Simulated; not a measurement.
In LDA in a plane-wave PAW code, Bi in the A7 (α-As type) structure (R-3m) relaxes to a = 4.493 Å, c = 11.500 Å.

Electronic character: no gap, with almost no states at the Fermi level (zero-gap or semimetallic).

The bulk modulus is 41.3 GPa. The relaxed-ion elastic constants in GPa are C11 = 76.6, C12 = 34.4, C13 = 30.3, C14 = -6.5, C33 = 46.5, C44 = 11.7. The elastic constants imply a Debye temperature near 122 K. The highest mode at Γ lies at 96 cm^-1.

Measured, for comparison: V (Å³/atom) 35.13 [static lattice; 0 K; as given in K. Lejaeghere, V. Van Speybroeck, G. Van Oost et al., Critical reviews in solid state and materials sciences (2013), arXiv:1204.2733] against 33.51; B₀ (GPa) 32.1 [static lattice; 0 K; as given in K. Lejaeghere, V. Van Speybroeck, G. Van Oost et al., Critical reviews in solid state and materials sciences (2013), arXiv:1204.2733] against 41.3; C11 (GPa) 69.3 [0 K or low temperature; 4 K; as given in B. Arnaud, S. Lebègue, G. Raffy, Physical review. B. (2016), arXiv:1602.08959] against 76.6. The calculation is for a static lattice.

The cell was relaxed with LDA under the symmetry of its start. As this level gives no gap, shear constants depend on the k-mesh and smearing (Fermi–Dirac, 0.1 eV here). As this level gives no gap, phonon frequencies hold no LO–TO term and depend on the k-mesh and smearing (Fermi–Dirac, 0.1 eV here). Axis ratios of metals converge slowly with the k-mesh, so a and c are less sure than the volume. Scalar-relativistic: spin–orbit coupling is off unless named, which matters more the heavier the elements.

Potentials: the earlier of the program's two PAW sets. The files were generated under PBE; for other functionals the program regenerates the frozen cores, and for LDA and PBEsol the local potential too.
